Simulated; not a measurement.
fcc Cu

These are PBE (plane waves, PAW) values and carry that method's errors.

Settings: plane-wave cutoff 500 eV, 4×4×4 k mesh, Fermi–Dirac smearing 0.1 eV, cell of 108 sites, scalar-relativistic PAW data made under PBE.

Cell: relaxed at this level.

* **vacancy formation energy**: 1.10 eV
* **vacancy formation energy before relaxation**: 1.13 eV

Measured, for comparison: vacancy formation energy 1.35 ± 0.07 eV (midpoint of the printed range, monovacancy, our sources range from 1.05 to 1.35; as tabulated in Mehl and Papaconstantopoulos (1996), arXiv:mtrl-th/9602003). Computed (rounded) less measured: vacancy formation energy not scored (sources differ).

Note: energies are extrapolated to zero smearing, and mesh and cell size move such values by some hundredths of an eV or more.

The computed numbers hold no vibrational or temperature effects.
